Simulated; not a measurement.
According to PBE in a plane-wave PAW code, Co in the hcp (Mg type) structure (P6_3/mmc) relaxes to a = 2.495 Å, c = 4.029 Å. Co has 12 nearest neighbours from 2.48 Å (anticuboctahedral).

Electronic character: metallic (no gap). The magnetic state found is ferromagnetic. The net moment is 1.62 μB per atom.

Measured, for comparison: V (Å³/atom) 10.96 [static lattice; 0 K; as given in K. Lejaeghere, V. Van Speybroeck, G. Van Oost et al., Critical reviews in solid state and materials sciences (2013), arXiv:1204.2733] against 10.86. The calculation is for a static lattice.

The PBE relaxation kept the symmetry of its start. Magnetic state: ferromagnetic, chosen from 5 collinear starts compared on coarse meshes (ties went to the first, and starts can fall back to one state), not a proven ground state. Textbook magnetic order: ferromagnetic. Axis ratios of metals converge slowly with the k-mesh, so a and c are less sure than the volume.

Potentials: the earlier of the program's two PAW sets.
